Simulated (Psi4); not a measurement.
# PF3 (phosphorus trifluoride): B3LYP/6-31G(d) (Cartesian functions)

Aim: the vertical electron affinity of PF3 (phosphorus trifluoride) at B3LYP/6-31G* (Cartesian functions), from 2 runs. 

The calculation is run with Psi4 1.11.

1 further run of the same task is left out (set aside as unsound or not needed).

**Measured values to compare with.**

From NIST CCCBDB, for the gas: dipole moment 1.03 D.

The results are compared with them further down.

## Step 1: Starting point

PF3: 4 atoms, total charge 0, spin state singlet. SMILES: `FP(F)F`. Geometry: relaxed at PBE0-D4/def2-TZVP.

Bond lengths: F1–P2 1.572 Å, P2–F3 1.572 Å, P2–F4 1.572 Å. Angles: F1–P2–F3 97.6°, F1–P2–F4 97.6°, F3–P2–F4 97.6°.

## Step 2: Energy and gradient at B3LYP/6-31G(d) (Cartesian functions)

The input, run.py:

```python
import numpy as np
from ase.calculators.psi4 import Psi4
from ase import Atoms

atoms = Atoms(['F', 'P', 'F', 'F'], positions=[
    [0.834400, -0.663200, 0.874500],
    [-0.297500, 0.314600, 0.392300],
    [-1.061900, -0.696500, -0.536900],
    [0.525000, 1.045200, -0.730000],
])
calc = Psi4(atoms=atoms, method='b3lyp', basis='6-31G*', memory='1600MB', num_threads=1, charge=0, multiplicity=1, label='f3p', reference='rks')
calc.psi4.set_options({'puream': False, 'e_convergence': 1e-09, 'd_convergence': 1e-08, 'scf_type': 'pk', 'dft_radial_points': 99, 'dft_spherical_points': 590})
atoms.calc = calc

forces = atoms.get_forces()
print(f'energy: {atoms.get_potential_energy():.6f} eV')
print('forces / eV A^-1')
print(np.round(forces, 5))
```

Command:

```console
python run.py
```

f3p.dat:

```text
[...]
  Running in c1 symmetry.
[...]
  Nuclear repulsion =  190.762092500676346
[...]
  Multiplicity = 1
[...]
  Nalpha       = 21
  Nbeta        = 21
[...]
    Number of basis functions: 64
[...]
   @RKS iter   1:  -640.87473725086056   -2.04164e-01   8.08582e-03 DIIS/ADIIS
[...]
   @RKS iter  10:  -640.95519902358274   -2.27374e-13   9.06220e-10 DIIS
[...]
    Orbital Energies [Eh]
    ---------------------
    Doubly Occupied:
       1A    -77.251263     2A    -24.731084     3A    -24.731077
       4A    -24.731059     5A     -6.701532     6A     -4.865343
       7A     -4.865343     8A     -4.858035     9A     -1.272951
      10A     -1.219780    11A     -1.219757    12A     -0.666849
      13A     -0.553011    14A     -0.553002    15A     -0.519371
      16A     -0.477085    17A     -0.477077    18A     -0.439104
      19A     -0.439092    20A     -0.424437    21A     -0.317189
[...]
  @RKS Final Energy:  -640.95519902358274
   => Energetics <=
    Nuclear Repulsion Energy =            190.7620925006763457
    One-Electron Energy =               -1269.2228031865231515
    Two-Electron Energy =                 481.7027684616209626
    DFT Exchange-Correlation Energy =     -44.1972567993568219
    Empirical Dispersion Energy =           0.0000000000000000
    VV10 Nonlocal Energy =                  0.0000000000000000
    Total Energy =                       -640.9551990235827361
[...]
 Multipole Moments:
 ------------------------------------------------------------------------------------
     Multipole            Electronic (a.u.)      Nuclear  (a.u.)        Total (a.u.)
 ------------------------------------------------------------------------------------
 L = 1.  Multiply by 2.5417464519 to convert [e a0] to [Debye]
 Dipole X            :         -0.0367410           -0.1588038           -0.1955448
 Dipole Y            :          0.0389973            0.1679184            0.2069157
 Dipole Z            :          0.0486373            0.2094209            0.2580582
 Magnitude           :                                                    0.3842472
[...]
  -Total Gradient:
     Atom            X                  Y                   Z
    ------   -----------------  -----------------  -----------------
       1       -0.013101385899     0.011184227041    -0.006593204989
       2        0.012670214212    -0.013344888939    -0.016642632731
       3        0.009793529982     0.011585510994     0.010410288201
       4       -0.009382582856    -0.009468511967     0.012830985776
[...]
```

On the terminal:

```text
energy: -17441.279345 eV
forces / eV A^-1
[[ 0.6737  -0.57512  0.33904]
 [-0.65153  0.68622  0.8558 ]
 [-0.5036  -0.59575 -0.53532]
 [ 0.48247  0.48689 -0.6598 ]]
```

Run time: 6 s. Hardware: 1 thread of Intel Xeon 6975P-C (Granite Rapids), shared host; peak memory 0.62 GiB.

## Step 3: The doublet anion: a single-point energy at UB3LYP/6-31G(d) (Cartesian functions)

The input, f3p.json:

```json
{
 "schema_name": "qcschema_input",
 "schema_version": 1,
 "molecule": {
  "schema_name": "qcschema_molecule",
  "schema_version": 2,
  "symbols": ["F", "P", "F", "F"],
  "geometry": [1.57678748, -1.25326637, 1.6525655, -0.56219352, 0.59450784, 0.74133956, -2.00670017, -1.31619425, -1.01459396, 0.99210622, 1.97514175, -1.37950007],
  "molecular_charge": -1,
  "molecular_multiplicity": 2,
  "fix_symmetry": "c1",
  "fix_com": true,
  "fix_orientation": true
 },
 "driver": "energy",
 "model": {
  "method": "b3lyp",
  "basis": "6-31G*"
 },
 "keywords": {
  "reference": "uks",
  "puream": false,
  "e_convergence": 1e-09,
  "d_convergence": 1e-08,
  "scf_type": "pk",
  "dft_radial_points": 99,
  "dft_spherical_points": 590,
  "maxiter": 100,
  "scf_properties": ["QUADRUPOLE", "MULLIKEN_CHARGES", "MAYER_INDICES"]
 }
}
```

Command:

```console
psi4 --qcschema f3p.json -n 1 --memory 1600MB
```

stdout, shortened:

```text
[...]
  Running in c1 symmetry.
[...]
  Nuclear repulsion =  190.762092295132391
[...]
  Multiplicity = 2
[...]
  Nalpha       = 22
  Nbeta        = 21
[...]
    Number of basis functions: 64
[...]
   @UKS iter   1:  -640.72805535353837   -5.74819e-02   9.33886e-03 ADIIS/DIIS
[...]
   @UKS iter  23:  -640.85127272736850   -1.77351e-11   8.09537e-09 DIIS
[...]
   @S^2 Observed:                7.527592372E-01
[...]
  @UKS Final Energy:  -640.85127272736850
   => Energetics <=
    Nuclear Repulsion Energy =            190.7620922951323905
    One-Electron Energy =               -1280.9065654006960813
    Two-Electron Energy =                 493.7728125373820376
    DFT Exchange-Correlation Energy =     -44.4796121591867788
    Empirical Dispersion Energy =           0.0000000000000000
    VV10 Nonlocal Energy =                  0.0000000000000000
    Total Energy =                       -640.8512727273684959
[...]
 Multipole Moments:
 ------------------------------------------------------------------------------------
     Multipole            Electronic (a.u.)      Nuclear  (a.u.)        Total (a.u.)
 ------------------------------------------------------------------------------------
 L = 1.  Multiply by 2.5417464519 to convert [e a0] to [Debye]
 Dipole X            :          3.7574678           -3.3731610            0.3843068
 Dipole Y            :         -3.9966260            3.5687478           -0.4278782
 Dipole Z            :         -5.1473483            4.4463366           -0.7010116
 Magnitude           :                                                    0.9067463
 L = 2.  Multiply by 1.3450342976 to convert [e a0^2] to [Debye ang]
 Quadrupole XX       :        -97.2894264           72.2173350          -25.0720913
 Quadrupole XY       :        -19.8736600           18.6081794           -1.2654806
[...]
  Mulliken Charges: (a.u.)
   Center  Symbol    Alpha    Beta     Spin     Total
       1     F     4.70965  4.68718  0.02247 -0.39683
       2     P     7.93381  6.95019  0.98362  0.11599
       3     F     4.67828  4.68132 -0.00305 -0.35960
       4     F     4.67826  4.68131 -0.00305 -0.35956
   Total alpha = 22.00000, Total beta = 21.00000, Total charge = -1.00000
  Mayer Bond Indices:
  Total Bond Index:
  Irrep: 1 Size: 4 x 4
[...]
```

The result, in JSON:

```text
{
 "driver": "energy",
 "model": {
  "method": "b3lyp",
  "basis": "6-31G*"
 },
 "success": true,
 "return_result": -640.8512727273685,
 "properties": {
  "calcinfo_nbasis": 64,
  "calcinfo_nmo": 64,
  "calcinfo_nalpha": 22,
  "calcinfo_nbeta": 21,
  "calcinfo_natom": 4,
  "nuclear_repulsion_energy": 190.7620922951324,
  "return_energy": -640.8512727273685,
  "scf_one_electron_energy": -1280.906565400696,
  "scf_two_electron_energy": 493.77281253738204,
  "scf_xc_energy": -44.47961215918678,
  "scf_dipole_moment": [0.38430678105646354, -0.4278782348395187, -0.7010116362741545],
  "scf_total_energy": -640.8512727273685,
  "scf_iterations": 23
 }
}
```

Run time: 12 s. Hardware: 1 thread of Intel Xeon 6975P-C (Granite Rapids), shared host; peak memory 0.61 GiB.

## Step 4: What came out

Level: B3LYP/6-31G* (Cartesian functions).

| quantity | value |
| --- | --- |
| singlet PF3: total energy | -640.95520 Eh |
| singlet PF3: dipole moment | 0.98 D |
| singlet PF3: HOMO energy | -8.63 eV |
| singlet PF3: LUMO energy | 0.11 eV |
| singlet PF3: HOMO–LUMO gap | 8.74 eV |
| singlet PF3: largest force on an atom | 1.276 eV/Å |
| doublet anion: total energy | -640.85127 Eh |
| doublet anion: HOMO energy (highest over α and β) | 5.56 eV |
| doublet anion: LUMO energy (lowest over α and β) | 7.21 eV |
| doublet anion: ⟨S²⟩ | 0.753 |
| vertical electron affinity (to the doublet anion) | -2.828 eV |

What this shows: The anion lies 2.83 eV (273 kJ/mol) above the neutral: the electron isn't bound at this level, and such a value depends on the basis. Without diffuse functions anions come out too high. The largest force (singlet PF3) is 1.28 eV/Å: the shape isn't a stationary point for this species at this level. At B3LYP/6-31G*: Experiment gives 1.03 D for the dipole moment (NIST CCCBDB), so the computed value is 0.05 D (5 %) too low. The HOMO (doublet anion) lies at positive energy, 5.56 eV; only total energies tell whether the electron is bound.
